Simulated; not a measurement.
According to plane-wave PAW PBE, Bi$_{2}$Te$_{3}$ in the trigonal phase (R-3m; Bi on 6c, Te on 3a, Te on 6c) relaxes to a = 4.448 Å, c = 31.948 Å. Bi has 6 nearest neighbours from 3.09 Å (octahedral); Te on 3a has 6 nearest neighbours from 3.29 Å (octahedral); Te on 6c has 3 nearest neighbours from 3.09 Å (trigonal pyramidal). Against the elements it lies at -23 kJ/mol-atom, with no fitted shifts.

It is gapped at this level: 0.50 eV (direct). The valence maximum lies at Γ and the conduction minimum at Γ. The electron mass is 0.077, 0.077, 0.35 mₑ (principal values). The hole mass is 0.18, 0.18, 0.38 mₑ (principal values).

Measured, for comparison: a (Å) 4.386 [temperature not stated; as given in Xin Luo, Michael B. Sullivan, Su Ying Quek, Physical Review B (2012), arXiv:1308.1523] against 4.448; c (Å) 30.497 [temperature not stated; as given in Xin Luo, Michael B. Sullivan, Su Ying Quek, Physical Review B (2012), arXiv:1308.1523] against 31.948; ΔH_f (eV/atom) -0.16 [room temperature; 298 K; as given in Amanda Wang, Ryan Kingsbury, Matthew McDermott et al., Scientific Reports (2021), doi:10.1038/s41598-021-94550-5] against -0.24. The calculation is for a static lattice.

The PBE relaxation kept the symmetry of its start. A crystal of weakly bound layers computed without a dispersion correction: the cell and the soft elastic constants depend strongly on that. The references are the lowest solids computed at this level, not always the standard phases. Scalar-relativistic: spin–orbit coupling is off unless named, which matters more the heavier the elements.

Potentials: the later of the program's two PAW sets.
